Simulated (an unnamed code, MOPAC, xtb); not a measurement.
Diatomic BeH, multiplicity 2 (the spin of the measured ground state).

Seven points along R, fitted to fifth degree in 1/R; most abundant isotopes. Runs in def2 and cc sets follow the lowest solution found near the PBE0 minimum.

The values were computed with the unnamed code (Gaussian orbitals); MOPAC for PM3, PM6 (differences of heats of formation); xtb for the GFN methods.  The GFN methods have no spin term and hold the electronic entropy of 300 K.

| level | r_e (Å) | ω_e (cm⁻¹) | α_e (cm⁻¹) | ω_e x_e (cm⁻¹) | D_e (eV) | dipole (D) |
|---|---|---|---|---|---|---|
| PM3 | 1.315 | 1799 | 0.051 | -11 | - | - |
| PM6 | 1.322 | 2680 | 0.15 | 30 | - | - |
| GFN1-xTB | 1.296 | 2061 | 0.48 | 33 | - | - |
| GFN2-xTB | 1.312 | 1884 | 0.51 | 36 | - | - |
| SVWN5/def2-TZVPP | 1.368 | 1955 | 0.28 | 33 | 2.57 | 0.19 |
| PBE/def2-TZVPP | 1.363 | 1974 | 0.29 | 34 | 2.37 | 0.23 |
| r2SCAN/def2-TZVPP | 1.357 | 2010 | 0.29 | 35 | 2.57 | 0.28 |
| B97M-V/def2-TZVPP | 1.352 | 1996 | 0.28 | 32 | 2.28 | 0.43 |
| B3LYP/def2-TZVPP | 1.347 | 2037 | 0.29 | 34 | 2.47 | 0.26 |
| PBE0/def2-TZVPP | 1.356 | 2023 | 0.28 | 33 | 2.38 | 0.24 |
| BHLYP/def2-TZVPP | 1.340 | 2085 | 0.28 | 33 | 2.45 | 0.26 |
| CAM-B3LYP/def2-TZVPP | 1.346 | 2051 | 0.28 | 33 | 2.46 | 0.24 |
| wB97X-V/def2-TZVPP | 1.353 | 2045 | 0.27 | 31 | 2.35 | 0.22 |
| wB97M-V/def2-TZVPP | 1.346 | 2043 | 0.29 | 34 | 2.16 | 0.30 |
| B2PLYP/def2-TZVPP | 1.344 | 2061 | 0.28 | 33 | 2.37 | - |
| CCSD/aug-cc-pVTZ | 1.348 | 2043 | 0.30 | 36 | 2.11 | - |
| CCSD/def2-TZVPP | 1.349 | 2034 | 0.29 | 35 | 2.06 | - |
| CCSD/aug-cc-pVQZ | 1.345 | 2057 | 0.30 | 36 | 2.15 | - |
| CCSD/def2-QZVPP | 1.341 | 2069 | 0.30 | 36 | 2.17 | - |
| CCSD/aug-cc-pV5Z | 1.345 | 2059 | 0.30 | 37 | 2.15 | - |
| CCSD(T)/aug-cc-pVTZ | 1.349 | 2038 | 0.30 | 36 | 2.13 | - |
| CCSD(T)/def2-TZVPP | 1.350 | 2028 | 0.29 | 35 | 2.07 | - |
| CCSD(T)/aug-cc-pVQZ | 1.346 | 2051 | 0.30 | 37 | 2.16 | - |
| CCSD(T)/def2-QZVPP | 1.342 | 2063 | 0.30 | 36 | 2.17 | - |
| CCSD(T)/aug-cc-pV5Z | 1.346 | 2053 | 0.30 | 37 | 2.17 | - |
| CCSD(T)/CBS(aug-cc-pVQZ, aug-cc-pV5Z) | 1.346 | 2055 | 0.31 | 37 | - | - |

D_e counts from each atom's lowest state at the same level, without counterpoise or zero-point energy.

Correlated levels freeze the inner cores; with def2 sets outer-core shells near the valence are correlated too. CBS(a, b) extrapolates the correlation energy as X⁻³ and adds the Hartree–Fock energy of set b. The state that PM3, PM6 reach isn't checked.

Measured for the ground state: r_e 1.343 Å [NIST CCCBDB]. ω_e 2061.2 cm-1, ω_e x_e 37.327 cm-1, B_e 10.32 cm-1, α_e 0.3084 cm-1 [Irikura, J. Phys. Chem. Ref. Data 36, 389 (2007)].

The unnamed code is a program for electronic structure.
